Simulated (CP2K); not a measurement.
**PBE/TZV2P-MOLOPT-PBE-GTH (core potential) run of C3H8 (propane)**

What is the energy change on altering one bond length of C3H8 (propane) at PBE/TZV2P-MOLOPT-PBE-GTH (core potential)? 

The results are computed with CP2K 2026.2.

**Measured values to compare with.**

NIST CCCBDB quotes, for the gas: dipole moment 0.08 D.

The runs below are set against these values where they give the same quantity.

### Step 1. The molecule

C3H8 has 11 atoms, charge 0, and is taken as a singlet. SMILES: `CCC`. The coordinates come from a PBE0-D4/def2-TZVP relaxation.

Bond lengths: C1–C2 1.519 Å, C2–C3 1.519 Å, C1–H4 1.094 Å, C1–H5 1.094 Å, C1–H6 1.093 Å, C2–H7 1.095 Å, C2–H8 1.095 Å, C3–H9 1.093 Å, C3–H10 1.094 Å, C3–H11 1.094 Å. Some angles: C1–C2–C3 112.7°, C1–C2–H7 109.5°, C1–C2–H8 109.5°, C3–C2–H7 109.5°, C3–C2–H8 109.5°, C2–C1–H4 111.1°, C2–C1–H5 111.1°, C2–C1–H6 111.7°, C2–C3–H9 111.7°, C2–C3–H10 111.0°.

### Step 2. The energy at PBE/TZV2P-MOLOPT-PBE-GTH (core potential)

qs.inp reads:

```
&GLOBAL
    PROJECT qs
    RUN_TYPE ENERGY
    PRINT_LEVEL MEDIUM
&END GLOBAL

&FORCE_EVAL
    METHOD QS
    &DFT
        BASIS_SET_FILE_NAME BASIS_MOLOPT_UZH
        POTENTIAL_FILE_NAME POTENTIAL_UZH
        &QS
            METHOD GPW
            EPS_DEFAULT 1.0E-10
        &END QS
        &MGRID
            CUTOFF 400
            REL_CUTOFF 50
            NGRIDS 4
        &END MGRID
        &POISSON
            PERIODIC NONE
            POISSON_SOLVER MULTIPOLE
        &END POISSON
        &SCF
            SCF_GUESS ATOMIC
            EPS_SCF 1.0E-06
            MAX_SCF 100
            ADDED_MOS 10
            &DIAGONALIZATION
                ALGORITHM STANDARD
            &END DIAGONALIZATION
            &MIXING
                METHOD PULAY_MIXING
                ALPHA 0.4
                NBUFFER 8
            &END MIXING
        &END SCF
        &XC
            &XC_FUNCTIONAL PBE
            &END XC_FUNCTIONAL
        &END XC
        &PRINT
            &MOMENTS
                PERIODIC F
                REFERENCE COM
                MAX_MOMENT 1
            &END MOMENTS
            &MO ON
                ENERGIES T
                OCCUPATION_NUMBERS T
                NDIGITS 6
                &EACH
                    QS_SCF 0
                &END EACH
                ADD_LAST NUMERIC
            &END MO
            &HIRSHFELD OFF
            &END HIRSHFELD
        &END PRINT
    &END DFT
    &SUBSYS
        &CELL
            ABC 10.3 10.2 9.6
            PERIODIC NONE
        &END CELL
        &COORD
            UNIT bohr
            C     -1.5731970     1.3687286    -1.2443847
            C     -0.2343260     0.3497883     1.0820572
            C      1.7466739    -1.6278101     0.4431408
            H     -2.5329889    -0.1462648    -2.2720177
            H     -0.2311135     2.2468844    -2.5484847
            H     -2.9889798     2.7877240    -0.7498433
            H      0.6557350     1.9125918     2.1064777
            H     -1.6270542    -0.4624160     2.3799211
            H      2.6890803    -2.3391030     2.1369023
            H      3.1987394    -0.8481091    -0.8044564
            H      0.8976199    -3.2422031    -0.5295013
        &END COORD
        &TOPOLOGY
            &CENTER_COORDINATES
            &END CENTER_COORDINATES
        &END TOPOLOGY
        &KIND C
            BASIS_SET TZV2P-MOLOPT-PBE-GTH-q4
            POTENTIAL GTH-PBE-q4
        &END KIND
        &KIND H
            BASIS_SET TZV2P-MOLOPT-PBE-GTH-q1
            POTENTIAL GTH-PBE-q1
        &END KIND
    &END SUBSYS
&END FORCE_EVAL
```

The run is started by

```bash
$ OMP_NUM_THREADS=1 cp2k.psmp -i qs.inp -o qs.out
```

Log:

```text
CP2K| version string:                                       CP2K version 2026.2
[...]
 GLOBAL| Method name                                                        CP2K
[...]
 GLOBAL| Run type                                                         ENERGY
[...]
 DFT| Spin restricted Kohn-Sham (RKS) calculation                            RKS
 DFT| Multiplicity                                                             1
[...]
 DFT| Charge                                                                   0
[...]
 FUNCTIONAL| PBE:
 QS| Method:                                                                 GPW
[...]
 QS| Density cutoff [a.u.]:                                                200.0
[...]
 QS| Relative density cutoff [a.u.]:                                        25.0
[...]
                             - Atoms:                                         11
[...]
                             - Spherical basis functions:                    199
[...]
 Number of electrons:                                                         20
[...]
     1 NoMix/Diag. 0.40E+00    1.2     0.75492753       -21.2235673996 -2.12E+01
[...]
    19 Pulay/Diag. 0.40E+00    1.4     0.00000045       -21.8371216778  3.19E-07
  *** SCF run converged in    19 steps ***
[...]
  Overlap energy of the core charge distribution:               0.00000233986645
  Self energy of the core charge distribution:                -51.24557485491027
  Core Hamiltonian energy:                                     16.66337612611801
  Hartree energy:                                              20.89714394328008
  Exchange-correlation energy:                                 -8.15206923217140
  Total energy:                                               -21.83712167781714
[...]
                     Mulliken Population Analysis
 #  Atom  Element  Kind  Atomic population                           Net charge
       1     C        1          3.845544                              0.154456
       2     C        1          3.549989                              0.450011
       3     C        1          3.845670                              0.154330
       4     H        2          1.084237                             -0.084237
       5     H        2          1.084224                             -0.084224
       6     H        2          1.071169                             -0.071169
       7     H        2          1.139807                             -0.139807
       8     H        2          1.139764                             -0.139764
       9     H        2          1.071084                             -0.071084
      10     H        2          1.084294                             -0.084294
      11     H        2          1.084219                             -0.084219
 # Total charge                             20.000000                  0.000000
[...]
  Dipole moment [Debye]
    X= -0.2006299E-01 Y=  0.2981516E-01 Z=  0.9177277E-01  Total=      0.0985582
 ENERGY| Total FORCE_EVAL ( QS ) energy [hartree]            -21.837121677817144
[...]
```

It took 29 s on 1 thread of Arm Neoverse V1, shared host; peak memory 1.3 GiB.

### Step 3. The distorted shape

mol.inp reads:

```
&GLOBAL
 PROJECT mol
 RUN_TYPE ENERGY
 PRINT_LEVEL MEDIUM
&END GLOBAL
&FORCE_EVAL
 METHOD QUICKSTEP
 &DFT
  BASIS_SET_FILE_NAME BASIS_MOLOPT_UZH
  POTENTIAL_FILE_NAME POTENTIAL_UZH
  &QS
   METHOD GPW
   EPS_DEFAULT 1.0E-10
  &END QS
  &MGRID
   CUTOFF 400
   REL_CUTOFF 50
   NGRIDS 4
  &END MGRID
  &POISSON
   PERIODIC NONE
   POISSON_SOLVER MULTIPOLE
  &END POISSON
  &SCF
   SCF_GUESS ATOMIC
   EPS_SCF 1.0E-06
   MAX_SCF 150
   ADDED_MOS 10
   &DIAGONALIZATION
    ALGORITHM STANDARD
   &END DIAGONALIZATION
   &MIXING
    METHOD DIRECT_P_MIXING
    ALPHA 0.4
   &END MIXING
  &END SCF
  &XC
   &XC_FUNCTIONAL PBE
   &END XC_FUNCTIONAL
  &END XC
  &PRINT
   &MOMENTS
    PERIODIC F
    REFERENCE COM
    MAX_MOMENT 1
   &END MOMENTS
   &MO ON
    ENERGIES T
    OCCUPATION_NUMBERS T
    NDIGITS 6
    &EACH
     QS_SCF 0
    &END EACH
    ADD_LAST NUMERIC
   &END MO
   &HIRSHFELD OFF
   &END HIRSHFELD
  &END PRINT
 &END DFT
 &SUBSYS
  &CELL
   ABC 10.9 10.8 9.6
   PERIODIC NONE
  &END CELL
  &COORD
   C      4.861691     5.944179     4.186100
   C      5.570191     5.404979     5.417200
   C      6.618491     4.358479     5.079100
   H      4.353791     5.142479     3.642300
   H      5.571891     6.408879     3.496000
   H      3.513109     7.295821     4.657168
   H      6.041191     6.231979     5.959300
   H      4.833191     4.975179     6.104000
   H      7.117191     3.982079     5.975400
   H      7.386891     4.771079     4.418900
   H      6.169191     3.504179     4.564400
  &END COORD
  &KIND C
   BASIS_SET TZV2P-MOLOPT-PBE-GTH-q4
   POTENTIAL GTH-PBE-q4
  &END KIND
  &KIND H
   BASIS_SET TZV2P-MOLOPT-PBE-GTH-q1
   POTENTIAL GTH-PBE-q1
  &END KIND
 &END SUBSYS
&END FORCE_EVAL
```

The run is started by

```bash
$ OMP_NUM_THREADS=1 cp2k.psmp -i mol.inp -o mol.out
```

Log (excerpt; [...] marks lines left out):

```text
CP2K| version string:                                       CP2K version 2026.2
[...]
 GLOBAL| Method name                                                        CP2K
[...]
 GLOBAL| Run type                                                         ENERGY
[...]
 DFT| Spin restricted Kohn-Sham (RKS) calculation                            RKS
 DFT| Multiplicity                                                             1
[...]
 DFT| Charge                                                                   0
[...]
 FUNCTIONAL| PBE:
 QS| Method:                                                                 GPW
[...]
 QS| Density cutoff [a.u.]:                                                200.0
[...]
 QS| Relative density cutoff [a.u.]:                                        25.0
[...]
                             - Atoms:                                         11
[...]
                             - Spherical basis functions:                    199
[...]
 Number of electrons:                                                         20
[...]
     1 P_Mix/Diag. 0.40E+00    1.6     0.75156364       -21.1124725257 -2.11E+01
[...]
    16 DIIS/Diag.  0.44E-06    1.7     0.00000099       -21.7201769447  0.00E+00
  *** SCF run converged in    16 steps ***
[...]
  Overlap energy of the core charge distribution:               0.00000203953845
  Self energy of the core charge distribution:                -51.24557485491027
  Core Hamiltonian energy:                                     16.29197018560485
  Hartree energy:                                              21.21503581363261
  Exchange-correlation energy:                                 -7.98161012856553
  Total energy:                                               -21.72017694469989
[...]
                     Mulliken Population Analysis
 #  Atom  Element  Kind  Atomic population                           Net charge
       1     C        1          3.909514                              0.090486
       2     C        1          3.614647                              0.385353
       3     C        1          3.855583                              0.144417
       4     H        2          1.053739                             -0.053739
[...]
  Dipole moment [Debye]
    X=  0.9775466E+00 Y= -0.9302571E+00 Z=  0.8413706E-01  Total=      1.3520557
 ENERGY| Total FORCE_EVAL ( QS ) energy [hartree]            -21.720176944699894
[...]
```

Run time: 29 s. Hardware: 1 thread of Arm Neoverse V1, shared host; peak memory 0.88 GiB.

### Step 4. Outcome

At PBE/TZV2P-MOLOPT-PBE-GTH (core potential):

| quantity | value |
| --- | --- |
| first shape: total energy | -21.83712 Eh |
| first shape: dipole moment | 0.10 D |
| first shape: HOMO energy | -7.65 eV |
| first shape: LUMO energy | 1.32 eV |
| first shape: HOMO–LUMO gap | 8.98 eV |
| distorted shape: total energy | -21.72018 Eh |
| distorted shape: dipole moment | 1.35 D |
| distorted shape: HOMO energy | -6.52 eV |
| distorted shape: LUMO energy | -2.33 eV |
| distorted shape: HOMO–LUMO gap | 4.19 eV |
| energy change with the C1–H6 bond stretched from 1.093 to 1.967 Å | 3.182 eV |

**Reading.** With the C1–H6 bond stretched from 1.093 to 1.967 Å the energy rises by 3.18 eV (307 kJ/mol). The first shape isn't relaxed at this level, so the change isn't measured from a minimum. A restricted reference can't describe the breaking bond well at this length. The measured dipole moment is 0.08 D (NIST CCCBDB); the computed value is 0.02 D (23 %) too high.
